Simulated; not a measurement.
**AlC+ (triplet): trial inputs and their diagnosis**

2 inputs are run for AlC+ (triplet) as typed; the log has to tell whether the result can be used and what must change.

The runs use an electronic-structure code, Gaussian basis; the settings change from run to run.

11 further runs of the same task are left out: 4 that didn't finish, 7 set aside as unsound or not needed.

## 1. The system

The geometry is a PBE0/def2-TZVP stationary point (not a proven minimum) of the parent state, kept for this charge and spin.

2 atoms, charge 1, spin multiplicity 3.

Atoms are counted from 1 here; the program's logs count them from 0.

Bond lengths: Al1–C2 1.956 Å.

## 2. Try 1

Contents of in.yaml:

```yaml
crystal:
  periodic: [false, false, false]
  atoms:
    - {symbol: Al, position_ang: [0.000000, 0.000000, 0.000000]}
    - {symbol: C, position_ang: [0.000000, 0.000000, 3.696070]}
basis:
  gaussian: {orbitals: def2-TZVP}
total_charge: 1
magnetization: {spin_polarized: false, initial_magnetization: 2}
correlation: {method: ccsd, electrons: valence}
```

The run is started by

```sh
$ dft run in.yaml --threads 1 --pin off --events-out ev --progress --plain --max-ram 2393MiB
```

The log of the run, shortened:

```text
Functional definition: HF
  name "HF"
  cite "Fock, Z. Phys. 61, 126 (1930) doi:10.1007/BF01340294"
  parent pbe
[...]
416 factors; integrals over basis functions are off by at most 1.2e-3 eV
[...]
mean field -7601.79712280 eV, -279.3608915798 hartree, gradient 1.3e-6 eV, S^2 2.000000; 9 other end points of the search recorded, 0 dependent functions left out
[...]
determinant -7601.79712280 eV, -279.3608915798 hartree, with singles and doubles -7605.47054524 eV, -279.4958873644 hartree
determinant -7601.59878714 eV, -279.3536028786 hartree, with singles and doubles -7605.28370274 eV, -279.4890210293 hartree
determinant -7601.79712280 eV, -279.3608915798 hartree, with singles and doubles -7605.37429493 eV, -279.4923502308 hartree
determinant -7601.59878714 eV, -279.3536028786 hartree, with singles and doubles -7605.18618850 eV, -279.4854374471 hartree
6 core orbitals not correlated: weight in the atoms' cores, before any rotation towards them, 1.000 or more for the frozen orbitals, at most 0.000 for the correlated occupied ones
reference -7601.79712280 eV, -279.3608915798 hartree; 4, 2 occupied and 58, 60 virtual orbitals, 416 factors
second order -2.61201383 eV of doubles, -0.08498525 eV of singles
cycle   1  -3.57717399 eV  change   -1.9e-6 eV  update   3.0e-6
Total energy: -7605.37429679 eV, -279.4923502992 hartree
```

Run time: 7 s. Hardware: 1 thread of Arm Neoverse N1, shared host.

**Diagnosis.** The run converged, which proves nothing about the input. The coordinates are scaled by the bohr-ångström factor. The shortest distance is 3.70 Å, against 1.96 Å in the geometry of step 1. Its energy belongs to another geometry. Fix: restore the coordinates in ångström.

## 3. Try 2

Contents of in.yaml:

```yaml
crystal:
  periodic: [false, false, false]
  atoms:
    - {symbol: Al, position_ang: [0.300000, 0.050000, 2.005903]}
    - {symbol: C, position_ang: [0.000000, 0.000000, 1.955903]}
basis:
  gaussian: {orbitals: cc-pVDZ}
total_charge: 1
magnetization: {spin_polarized: false, initial_magnetization: 2}
correlation: {method: sc_nevpt2, electrons: all, active_space: {window: {electrons: 6, orbitals: 6}}}
```

Launched as before.

The log of the run, shortened:

```text
Functional definition: HF
  name "HF"
  cite "Fock, Z. Phys. 61, 126 (1930) doi:10.1007/BF01340294"
  parent pbe
[...]
321 factors; integrals over basis functions are off by at most 8.3e-5 eV
[...]
a density is far from that of the atoms, so the factors are made again for it
392 factors; integrals over basis functions are off by at most 9.1e-6 eV
[...]
mean field -6685.81319034 eV, -245.6991029381 hartree, gradient 9.6e-6 eV, S^2 2.000000; 5 other end points of the search recorded, 0 dependent functions left out
reference -6685.81319034 eV, -245.6991029381 hartree; 10, 8 occupied and 22, 24 virtual orbitals, 392 factors
state -6686.52912995 eV, -245.7254132336 hartree
state -6686.52912995 eV, -245.7254132336 hartree; corrected -6689.28893449 eV, -245.8268341795 hartree
Total energy: -6689.28893449 eV, -245.8268341795 hartree
```

Wall time 5.5 s (1 thread of Arm Neoverse N1, shared host).

**Diagnosis.** The run converged, which proves nothing about the input. One atom lies on top of another. The shortest distance is 0.31 Å, against 1.96 Å in the geometry of step 1. Its energy belongs to another geometry. To mend it, restore its position.

## 4. Summary

| try | level | ended | cause | time |
| --- | --- | --- | --- | --- |
| 1 | CCSD on ROHF/def2-TZVP | converged | the coordinates are scaled by the bohr-ångström factor | 7 s |
| 2 | NEVPT2(6,6)/cc-pVDZ | converged | one atom lies on top of another | 5.5 s |

2 converged. The input that converges on a wrong geometry or spin is the dangerous one: no error points at it, so geometry and ⟨S²⟩ have to be checked.
